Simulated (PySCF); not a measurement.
# SVWN5/def2-TZVPP run of CH2S (methanethial)

What is the vertical singlet–triplet gap of CH2S (methanethial) at SVWN5/def2-TZVPP? Input form: a Python script.

The calculation is run with PySCF 2.14.0.

1 further run of the same task is left out (set aside as unsound or not needed).

**The experiment to reproduce.**

From NIST CCCBDB, for the gas: dipole moment 1.65 D.

The results are compared with them further down.

### Step 1. The molecule

CH2S: 4 atoms, total charge 0, spin state singlet. As SMILES, `C=S`. The coordinates come from a PBE0-D4/def2-TZVP relaxation.

Bond lengths: C1–S2 1.599 Å, C1–H3 1.090 Å, C1–H4 1.090 Å. Angles: S2–C1–H3 122.2°, S2–C1–H4 122.2°, H3–C1–H4 115.6°.

### Step 2. The energy at SVWN5/def2-TZVPP

Contents of input.py:

```python
from pyscf import gto, dft

system = gto.M(
    atom='C -0.096100 -0.033540 -0.040190; S 1.308390 0.456540 0.547110; H -0.972060 -0.177290 0.593080; H -0.240220 -0.245710 -1.100000',
    charge=0,
    verbose=4,
    basis='def2-tzvpp',
    max_memory=1860,
)

calc0 = dft.RKS(system, xc='svwn')
calc0.conv_tol = 1e-10
calc0.grids.level = 5
calc0.kernel()
if not calc0.converged:
    calc0 = calc0.newton().run(calc0.mo_coeff, calc0.mo_occ)

etot = calc0.e_tot
print('E(%s) = %.9f' % ('SVWN5', etot))
```

Run with:

```console
$ OMP_NUM_THREADS=1 python input.py
```

Standard output:

```text
PySCF version 2.14.0

[INPUT] num. atoms = 4
[INPUT] num. electrons = 24
[INPUT] charge = 0
[INPUT] spin (= nelec alpha-beta = 2S) = 0
[INPUT] symmetry False subgroup None
[INPUT] Mole.unit = angstrom
[INPUT] Symbol           X                Y                Z      unit          X                Y                Z       unit  Magmom
[INPUT]  1 C     -0.096100000000  -0.033540000000  -0.040190000000 AA   -0.181602680571  -0.063381414218  -0.075948092946 Bohr   0.0
[INPUT]  2 S      1.308390000000   0.456540000000   0.547110000000 AA    2.472498764120   0.862735564909   1.033888060011 Bohr   0.0
[INPUT]  3 H     -0.972060000000  -0.177290000000   0.593080000000 AA   -1.836927176645  -0.335029544624   1.120758769957 Bohr   0.0
[INPUT]  4 H     -0.240220000000  -0.245710000000  -1.100000000000 AA   -0.453950009643  -0.464324606067  -2.078698737022 Bohr   0.0

[... 60 lines left out ...]
converged SCF energy = -435.747167617905
E(SVWN5) = -435.747167618
```

Wall time 6.6 s (1 thread of Arm Neoverse V1, shared host); peak memory 0.33 GiB.

### Step 3. The triplet

Contents of input.py:

```python
from pyscf import gto, dft

mol = gto.M(
    atom='''
C     -0.096100    -0.033540    -0.040190
S      1.308390     0.456540     0.547110
H     -0.972060    -0.177290     0.593080
H     -0.240220    -0.245710    -1.100000
''',
    verbose=4,
    spin=2,
    basis='def2-tzvpp',
    max_memory=1860,
    charge=0,
)

mf = dft.UKS(mol, xc='svwn')
mf.grids.level = 5
mf.conv_tol = 1e-10
mf.kernel()
if not mf.converged:
    mf = mf.newton().run(mf.mo_coeff, mf.mo_occ)

energy = mf.e_tot
print('Final energy', energy)
```

Run with:

```console
$ OMP_NUM_THREADS=1 python input.py
```

Standard output:

```text
PySCF version 2.14.0

[INPUT] num. atoms = 4
[INPUT] num. electrons = 24
[INPUT] charge = 0
[INPUT] spin (= nelec alpha-beta = 2S) = 2
[INPUT] symmetry False subgroup None
[INPUT] Mole.unit = angstrom
[INPUT] Symbol           X                Y                Z      unit          X                Y                Z       unit  Magmom
[INPUT]  1 C     -0.096100000000  -0.033540000000  -0.040190000000 AA   -0.181602680571  -0.063381414218  -0.075948092946 Bohr   0.0
[INPUT]  2 S      1.308390000000   0.456540000000   0.547110000000 AA    2.472498764120   0.862735564909   1.033888060011 Bohr   0.0
[INPUT]  3 H     -0.972060000000  -0.177290000000   0.593080000000 AA   -1.836927176645  -0.335029544624   1.120758769957 Bohr   0.0
[INPUT]  4 H     -0.240220000000  -0.245710000000  -1.100000000000 AA   -0.453950009643  -0.464324606067  -2.078698737022 Bohr   0.0

[... 43 lines left out ...]
[... the frontier-level lines of each cycle are left out ...]
[... 5 lines left out ...]
[... 5 lines left out ...]
[... 5 lines left out ...]
[... 5 lines left out ...]
[... 5 lines left out ...]
[... 5 lines left out ...]
[... 5 lines left out ...]

cycle= 8 E= -435.678774980575  delta_E= -4.38e-08  |g|= 5.92e-05  |ddm|= 0.000295


cycle= 9 E= -435.678774983193  delta_E= -2.62e-09  |g|= 6.93e-06  |ddm|= 6.08e-05


cycle= 10 E= -435.67877498322  delta_E= -2.73e-11  |g|= 1.45e-06  |ddm|= 8.5e-06


Extra cycle  E= -435.678774983222  delta_E= -1.93e-12  |g|= 9.71e-07  |ddm|= 2.26e-06
converged SCF energy = -435.678774983222  <S^2> = 2.0022096  2S+1 = 3.0014727
Final energy -435.678774983222
```

Run time: 12 s. Hardware: 1 thread of Arm Neoverse V1, shared host; peak memory 0.33 GiB.

### Step 4. What came out

Level: SVWN5/def2-TZVPP.

```
                                        quantity          value
                           singlet: total energy  -435.74717 Eh
                          singlet: dipole moment         1.62 D
                            singlet: HOMO energy       -5.54 eV
                            singlet: LUMO energy       -3.72 eV
                          singlet: HOMO–LUMO gap        1.82 eV
                           triplet: total energy  -435.67877 Eh
                          triplet: dipole moment         0.63 D
     triplet: HOMO energy (highest over α and β)       -3.79 eV
                                   triplet: ⟨S²⟩          2.002
vertical energy of the triplet above the singlet       1.861 eV
```

In words: At this shape the triplet lies 1.86 eV (180 kJ/mol) above the singlet. Mulliken charges (singlet) run from -0.20 on C1 to +0.17 on H3. At SVWN5/def2-TZVPP: Experiment gives 1.65 D for the dipole moment (NIST CCCBDB), so the computed value is 0.03 D (1.6 %) too low.
